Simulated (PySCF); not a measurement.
PySCF input (M06-2X/def2-TZVPD):

```python
from pyscf import gto, scf, dft

mol = gto.M(
    atom='''
    Be   -0.00000000   -0.00000000   -0.26442914
    H     0.00000000    0.00000000    1.05771654
    ''',
    basis='def2-tzvpd',
    charge=2,
    spin=1,
    symmetry='C2v',
    verbose=4,
)

mf = dft.UKS(mol, xc='m062x').density_fit(auxbasis='def2-universal-jkfit')
mf.grids.level = 4
mf.conv_tol = 1e-9
mf.max_cycle = 100
mf.max_memory = 1500
mf.kernel()
if not mf.converged:
    mf = mf.newton()
    mf.kernel(mf.make_rdm1())
mf.analyze()
```

Output:

```
PySCF version 2.14.0

[INPUT] verbose = 4
[INPUT] num. atoms = 2
[INPUT] num. electrons = 3
[INPUT] charge = 2
[INPUT] spin (= nelec alpha-beta = 2S) = 1
[INPUT] symmetry C2v subgroup None
[INPUT] Mole.unit = angstrom
[INPUT] Symbol           X                Y                Z      unit          X                Y                Z       unit  Magmom
[INPUT]  1 Be     0.000000000000   0.000000000000  -0.264429140000 AA    0.000000000000   0.000000000000  -0.499698653954 Bohr   0.0
[INPUT]  2 H      0.000000000000   0.000000000000   1.057716540000 AA    0.000000000000   0.000000000000   1.998794578023 Bohr   0.0

nuclear repulsion = 1.6009649130949
point group symmetry = Coov, use subgroup C2v
symmetry origin: [ 0.00000000e+00  0.00000000e+00 -7.55890457e-09]
symmetry axis x: [1. 0. 0.]
symmetry axis y: [0. 1. 0.]
symmetry axis z: [0. 0. 1.]
num. orbitals of irrep A1 = 16
num. orbitals of irrep A2 = 1
num. orbitals of irrep B1 = 7
num. orbitals of irrep B2 = 7
number of shells = 15
number of NR pGTOs = 42
number of NR cGTOs = 31
basis = def2-tzvpd
ecp = {}

******** <class 'pyscf.df.df_jk.DFSymAdaptedUKS'> ********
method = DFSymAdaptedUKS
initial guess = minao
damping factor = 0
level_shift factor = 0
DIIS = <class 'pyscf.scf.diis.CDIIS'>
diis_start_cycle = 1
diis_space = 8
diis_damp = 0
SCF conv_tol = 1e-09
SCF conv_tol_grad = None
SCF max_cycles = 100
direct_scf = False
number electrons alpha = 2  beta = 1
XC library pyscf.dft.libxc version 7.1.2
    S. Lehtola, C. Steigemann, M. J. T. Oliveira, and M. A. L. Marques,  SoftwareX 7, 1–5 (2018)
XC functionals = m062x
    Y. Zhao and D. G. Truhlar,  Theor. Chem. Acc. 120, 215 (2008)
    Y. Zhao and D. G. Truhlar,  Theor. Chem. Acc. 120, 215 (2008)
radial grids:
    Treutler-Ahlrichs [JCP 102, 346 (1995); DOI:10.1063/1.469408] (M4) radial grids

becke partition: Becke, JCP 88, 2547 (1988); DOI:10.1063/1.454033
pruning grids: <function nwchem_prune>
grids dens level: 4
symmetrized grids: C2v
atomic radii adjust function: <function treutler_atomic_radii_adjust>
small_rho_cutoff = 0
Freeze 0 electrons in irreps []
    3 free electrons in irreps A1 A2 B1 B2
Set gradient conv threshold to 3.16228e-05
tot grids = 43584
******** <class 'pyscf.df.df.DF'> ********
auxbasis = def2-universal-jkfit
init E= -15.1935720395173
alpha HOMO (A1) = -0.439760609561915  LUMO (A1) = -0.134789353137634
beta  HOMO (A1) = -4.30067560425487  LUMO (A1) = -0.439760609561915

WARN: HOMO -0.439760609561915 >= LUMO -0.439760609561915

WARN: alpha-A1 HOMO -0.439760609561915 > system LUMO -0.439760609561915

WARN: beta-A1 LUMO -0.439760609561915 < system HOMO -0.439760609561915

cycle= 1 E= -14.1215395949535  delta_E= 1.07  |g|= 0.193  |ddm|= 0.802
alpha HOMO (A1) = -1.21867814065227  LUMO (A1) = -0.676326832594651
beta  HOMO (A1) = -5.20431864758864  LUMO (A1) = -0.535005195163103
  HOMO = -1.21867814065  LUMO = -0.676326832595  gap/eV = 14.75813
cycle= 2 E= -14.1788036881592  delta_E= -0.0573  |g|= 0.0423  |ddm|= 0.396
alpha HOMO (A1) = -1.19751335666653  LUMO (A1) = -0.651971739903249
beta  HOMO (A1) = -5.17225481093011  LUMO (A1) = -0.705307029850324
  HOMO = -1.19751335667  LUMO = -0.70530702985  gap/eV = 13.39362
cycle= 3 E= -14.1814009884466  delta_E= -0.0026  |g|= 0.00711  |ddm|= 0.162
alpha HOMO (A1) = -1.19602771966946  LUMO (A1) = -0.680965890178655
beta  HOMO (A1) = -5.17123812723951  LUMO (A1) = -0.604834983357347
  HOMO = -1.19602771967  LUMO = -0.680965890179  gap/eV = 14.01555
cycle= 4 E= -14.1814801882531  delta_E= -7.92e-05  |g|= 0.000807  |ddm|= 0.0536
alpha HOMO (A1) = -1.19584129110458  LUMO (A1) = -0.678605908762227
beta  HOMO (A1) = -5.17143377968148  LUMO (A1) = -0.607379374943663
  HOMO = -1.1958412911  LUMO = -0.678605908762  gap/eV = 14.07469
cycle= 5 E= -14.1814810577711  delta_E= -8.7e-07  |g|= 8.16e-05  |ddm|= 0.00405
alpha HOMO (A1) = -1.19582697548743  LUMO (A1) = -0.67903630801899
beta  HOMO (A1) = -5.17157299431211  LUMO (A1) = -0.607595344874365
  HOMO = -1.19582697549  LUMO = -0.679036308019  gap/eV = 14.06259
cycle= 6 E= -14.181481068215  delta_E= -1.04e-08  |g|= 1e-05  |ddm|= 0.000406
alpha HOMO (A1) = -1.19582508735357  LUMO (A1) = -0.679054453702381
beta  HOMO (A1) = -5.17158647869127  LUMO (A1) = -0.607630584885922
  HOMO = -1.19582508735  LUMO = -0.679054453702  gap/eV = 14.06205
cycle= 7 E= -14.1814810683575  delta_E= -1.43e-10  |g|= 9.11e-07  |ddm|= 4.93e-05
alpha HOMO (A1) = -1.19582480939167  LUMO (A1) = -0.679052374568295
beta  HOMO (A1) = -5.17158767298871  LUMO (A1) = -0.607630993656355
  HOMO = -1.19582480939  LUMO = -0.679052374568  gap/eV = 14.06209
Extra cycle  E= -14.1814810683585  delta_E= -1.04e-12  |g|= 2.04e-07  |ddm|= 1.91e-06
converged SCF energy = -14.1814810683585  <S^2> = 0.75000528  2S+1 = 2.0000053
**** SCF Summaries ****
Total Energy =                         -14.181481068358549
Nuclear Repulsion Energy =               1.600964913094902
One-electron Energy =                  -18.988904341614720
Two-electron Energy =                    3.206458360161269
Two-electron Coulomb Energy =            5.873648170245628
DFT Exchange-Correlation Energy =       -2.667189810084359
HOMO-LUMO gap [eV] =                    14.062094208474173
Wave-function symmetry = A1
alpha occupancy for each irrep:     A1   A2   B1   B2
                                     2    0    0    0
beta  occupancy for each irrep:     A1   A2   B1   B2
                                     1    0    0    0
**** MO energy ****
alpha MO #1 (A1 #1), energy= -5.17871860745166 occ= 1
alpha MO #2 (A1 #2), energy= -1.19582480939167 occ= 1
alpha MO #3 (A1 #3), energy= -0.679052374568295 occ= 0
alpha MO #4 (B1 #1), energy= -0.590151056038142 occ= 0
alpha MO #5 (B2 #1), energy= -0.590151056038142 occ= 0
alpha MO #6 (A1 #4), energy= -0.379081741699827 occ= 0
alpha MO #7 (A1 #5), energy= -0.337612891728845 occ= 0
alpha MO #8 (B1 #2), energy= -0.27882352230021 occ= 0
alpha MO #9 (B2 #2), energy= -0.27882352230021 occ= 0
alpha MO #10 (A1 #6), energy= -0.276903363187117 occ= 0
alpha MO #11 (B1 #3), energy= -0.266856345560633 occ= 0
alpha MO #12 (B2 #3), energy= -0.266856345560633 occ= 0
alpha MO #13 (A1 #7), energy= -0.1449840852204 occ= 0
alpha MO #14 (A1 #8), energy= -0.140208090997622 occ= 0
alpha MO #15 (A2 #1), energy= -0.140205323363526 occ= 0
alpha MO #16 (B1 #4), energy= -0.117446349263502 occ= 0
alpha MO #17 (B2 #4), energy= -0.117446349263503 occ= 0
alpha MO #18 (A1 #9), energy= -0.100886047551215 occ= 0
alpha MO #19 (A1 #10), energy= -0.0728536450594843 occ= 0
alpha MO #20 (B1 #5), energy= -0.0116314979211414 occ= 0
alpha MO #21 (B2 #5), energy= -0.0116314979211413 occ= 0
alpha MO #22 (A1 #11), energy= 0.0689823505710718 occ= 0
alpha MO #23 (A1 #12), energy= 0.127711068710759 occ= 0
alpha MO #24 (B1 #6), energy= 1.01313728491672 occ= 0
alpha MO #25 (B2 #6), energy= 1.01313728491672 occ= 0
alpha MO #26 (A1 #13), energy= 1.33095892140621 occ= 0
alpha MO #27 (A1 #14), energy= 1.98176560753855 occ= 0
alpha MO #28 (B1 #7), energy= 4.51353085307931 occ= 0
alpha MO #29 (B2 #7), energy= 4.51353085307931 occ= 0
alpha MO #30 (A1 #15), energy= 4.9515346242287 occ= 0
alpha MO #31 (A1 #16), energy= 6.46228779632592 occ= 0
beta  MO #1 (A1 #1), energy= -5.17158767298871 occ= 1
beta  MO #2 (A1 #2), energy= -0.607630993656355 occ= 0
beta  MO #3 (B1 #1), energy= -0.423847849475625 occ= 0
beta  MO #4 (B2 #1), energy= -0.423847849475625 occ= 0
beta  MO #5 (A1 #3), energy= -0.397597161811753 occ= 0
beta  MO #6 (A1 #4), energy= -0.230448449104721 occ= 0
beta  MO #7 (B1 #2), energy= -0.195332061674787 occ= 0
beta  MO #8 (B2 #2), energy= -0.195332061674787 occ= 0
beta  MO #9 (A1 #5), energy= -0.179844006384911 occ= 0
beta  MO #10 (A1 #6), energy= -0.075719347815939 occ= 0
beta  MO #11 (B1 #3), energy= -0.0542873066669342 occ= 0
beta  MO #12 (B2 #3), energy= -0.0542873066669343 occ= 0
beta  MO #13 (A1 #7), energy= 0.0177652743044723 occ= 0
beta  MO #14 (A1 #8), energy= 0.0342654847542141 occ= 0
beta  MO #15 (B1 #4), energy= 0.0529066451147108 occ= 0
beta  MO #16 (B2 #4), energy= 0.0529066451147103 occ= 0
beta  MO #17 (A2 #1), energy= 0.113036918638732 occ= 0
beta  MO #18 (A1 #9), energy= 0.113546199780358 occ= 0
beta  MO #19 (A1 #10), energy= 0.199202163026431 occ= 0
beta  MO #20 (B1 #5), energy= 0.227808463535577 occ= 0
beta  MO #21 (B2 #5), energy= 0.227808463535575 occ= 0
beta  MO #22 (A1 #11), energy= 0.303883162435865 occ= 0
beta  MO #23 (A1 #12), energy= 0.592720278383736 occ= 0
beta  MO #24 (B1 #6), energy= 1.89132595033698 occ= 0
beta  MO #25 (B2 #6), energy= 1.89132595033697 occ= 0
beta  MO #26 (A1 #13), energy= 2.05855096898559 occ= 0
beta  MO #27 (A1 #14), energy= 2.99494427324761 occ= 0
beta  MO #28 (B1 #7), energy= 4.52741194907072 occ= 0
beta  MO #29 (B2 #7), energy= 4.52741194907072 occ= 0
beta  MO #30 (A1 #15), energy= 4.98172041782006 occ= 0
beta  MO #31 (A1 #16), energy= 6.50061875142354 occ= 0
 ** Mulliken pop alpha/beta on meta-lowdin orthogonal AOs **
 ** Mulliken pop       alpha | beta **
pop of  0 Be 1s        0.99998 | 0.99996
pop of  0 Be 2s        0.14259 | 0.00003
pop of  0 Be 3s        0.01662 | 0.00001
pop of  0 Be 4s        0.00012 | 0.00000
pop of  0 Be 5s        0.00059 | 0.00000
pop of  0 Be 2px       0.00000 | 0.00000
pop of  0 Be 2py       0.00000 | 0.00000
pop of  0 Be 2pz       0.02450 | 0.00000
pop of  0 Be 3px       0.00000 | 0.00000
pop of  0 Be 3py       0.00000 | 0.00000
pop of  0 Be 3pz       0.01939 | 0.00000
pop of  0 Be 4px       0.00000 | 0.00000
pop of  0 Be 4py       0.00000 | 0.00000
pop of  0 Be 4pz       0.00007 | 0.00000
pop of  0 Be 5px       0.00000 | 0.00000
pop of  0 Be 5py       0.00000 | 0.00000
pop of  0 Be 5pz       0.00631 | 0.00000
pop of  0 Be 3dxy      0.00000 | 0.00000
pop of  0 Be 3dyz      0.00000 | 0.00000
pop of  0 Be 3dz^2     0.00031 | 0.00000
pop of  0 Be 3dxz      0.00000 | 0.00000
pop of  0 Be 3dx2-y2    0.00000 | 0.00000
pop of  1 H 1s        0.75910 | 0.00000
pop of  1 H 2s        0.00688 | 0.00000
pop of  1 H 3s        0.00032 | 0.00000
pop of  1 H 2px       0.00000 | 0.00000
pop of  1 H 2py       0.00000 | 0.00000
pop of  1 H 2pz       0.02253 | 0.00000
pop of  1 H 3px       0.00000 | 0.00000
pop of  1 H 3py       0.00000 | 0.00000
pop of  1 H 3pz       0.00070 | 0.00000
In total             2.00000 | 1.00000
 ** Mulliken atomic charges   ( Nelec_alpha | Nelec_beta ) **
charge of  0Be =      1.78953  (     1.21047      1.00000 )
charge of  1H =      0.21047  (     0.78953      0.00000 )

WARN: System has nonzero charge 2; the dipole moment is origin-dependent.
Location of origin: [0. 0. 0.]

Dipole moment(X, Y, Z, Debye):  0.00000,  0.00000, -1.10352
```

This state (charge 2, doublet) is run at the relaxed geometry of the species with charge 1 and multiplicity 1.
